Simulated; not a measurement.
**SiH2 (singlet): trial inputs and their diagnosis at distance Si1–H2 = 3.293 Å**

3 inputs are run for SiH2 (singlet) as typed; the log has to tell whether the result can be used and what must change.

Program: an electronic-structure code, Gaussian basis. Level of theory: the settings change from run to run. These are calculated values, not measurements.

15 further runs of the same task are left out: 2 for a mislabelled method, 8 that didn't finish, 5 set aside as unsound or not needed.

### Step 1. The system

The geometry derives from a PBE0/def2-TZVP stationary point (not a proven minimum). One bond is set to the value named and the two fragments are kept rigid.

3 atoms, charge 0, spin multiplicity 1.

Atoms are counted from 1 here; the program's logs count them from 0.

Bond lengths: Si1–H3 1.526 Å.

Coordinates:

```xyz
3
charge 0, multiplicity 1
Si    0.0000   -0.1129    0.0423
H     0.0000    2.1910   -2.3106
H     0.0000    0.9544    1.1323
```

### Step 2. Input 1

Contents of in.yaml:

```yaml
crystal:
  periodic: [false, false, false]
  atoms:
    - {symbol: Si, position_ang: [0.000000, -0.112883, 0.042287]}
    - {symbol: H, position_ang: [0.000000, 2.190982, -2.310595]}
    - {symbol: H, position_ang: [0.000000, 0.954421, 1.132299]}
basis:
  gaussian: {orbitals: cc-pVDZ}
magnetization: {spin_polarized: false}
correlation: {method: full_ci, electrons: valence}
scf: {lower_state_search: off}
```

The run is started by

```console
$ dft run in.yaml --threads 1 --pin off --events-out ev --progress --plain --max-ram 2393MiB
```

The log of the run:

```text
Error: YAML parse error: error: line 10 column 23: unknown variant `full_ci`, expected one of mp2, rpa, ccsd, ccsd_t, bccd, bccd_t, ccsdt, ccsdt_q, ccsdt_q_b, ccsdtq, fci, sc_nevpt2, fic_nevpt4_sd, fic_mrcisd_q, fic_mrcisd_q_relaxed
  --> <input>:10:23
   |
 8 |   gaussian: {orbitals: cc-pVDZ}
 9 | magnetization: {spin_polarized: false}
10 | correlation: {method: full_ci, electrons: valence}
   |                       ^ unknown variant `full_ci`, expected one of mp2, rpa, ccsd, ccsd_t, bccd, bccd_t, ccsdt, ccsdt_q, ccsdt_q_b, ccsdtq, fci, sc_nevpt2, fic_nevpt4_sd, fic_mrcisd_q, fic_mrcisd_q_relaxed
11 | scf: {lower_state_search: off}
   |
```

Run time: 0.03 s. Hardware: 1 thread of Arm Neoverse V1, shared host.

Diagnosis: The run was refused. The method's name isn't one that the program knows. Cure: name one from the list in the message.

### Step 3. Input 2

Contents of in.yaml:

```yaml
crystal:
  periodic: [false, false, false]
  atoms:
    - {symbol: Si, position_ang: [0.000000, -0.112883, 0.042287]}
    - {symbol: H, position_ang: [0.000000, 2.190982, -2.310595]}
    - {symbol: H, position_ang: [0.000000, 0.954421, 1.132299]}
basis:
  gaussian: {orbitals: aug-cc-pVDZ, fitting: {mean_field: def2-universal-jkfit}}
hamiltonian: {xc: pbe}
correlation: {method: sc_nevpt2, electrons: outside_noble_gas, active_space: {window: {electrons: 2, orbitals: 2}}}
accuracy: high
```

Same command.

The log of the run:

```text
Error: invalid value for `correlation.active_space`: it starts from restricted Hartree–Fock orbitals; set hamiltonian.xc: hf without magnetization.spin_polarized
```

Run time: 0.03 s. Hardware: 1 thread of Arm Neoverse V1, shared host.

Diagnosis: The run was refused. An active space is asked on a functional's orbitals. To mend it, start from Hartree-Fock.

### Step 4. Input 3

Contents of in.yaml:

```yaml
crystal:
  periodic: [false, false, false]
  atoms:
    - {symbol: Si, position_ang: [0.000000, -0.112883, 0.042287]}
    - {symbol: H, position_ang: [0.000000, 2.190982, -2.310595]}
    - {symbol: H, position_ang: [0.000000, 0.954421, 1.132299]}
basis:
  gaussian: {orbitals: cc-pVDZ}
magnetization: {spin_polarized: false}
hamiltonian: {xc: {name: r2SCAN}}
correlation: {method: mp2, frozen_orbitals: {Si: 0}}
```

Launched as before.

The log of the run:

```text
Functional definition: r2SCAN
  name "r2SCAN"
  cite "Furness, Kaplan, Ning, Perdew & Sun, J. Phys. Chem. Lett. 11, 8208 (2020) doi:10.1021/acs.jpclett.0c02405"
  cite "Furness, Kaplan, Ning, Perdew & Sun, J. Phys. Chem. Lett. 11, 9248 (2020) doi:10.1021/acs.jpclett.0c03077"
  parent r2scan
  parameter k0 = 0.174
  parameter k1 = 0.065
  parameter a1 = 4.9479
  exchange = r2scan_x(k0 = k0, k1 = k1, a1 = a1)
  correlation = r2scan_c
Error: "frozen_orbitals" has no count for H
```

It took 0.27 s on 1 thread of Arm Neoverse V1, shared host.

What is wrong: The run was refused. The frozen-orbital counts are incomplete or too large. To mend it, leave frozen_orbitals out, or give each element a count that its core has.

### Step 5. Summary

```
input                    level    ended                                                  cause    time
    1        'full_ci'/cc-pVDZ  refused     the method's name isn't one that the program knows  0.03 s
    2  NEVPT2(2,2)/aug-cc-pVDZ  refused    an active space is asked on a functional's orbitals  0.03 s
    3              MP2/cc-pVDZ  refused  the frozen-orbital counts are incomplete or too large  0.27 s
```

3 refused.
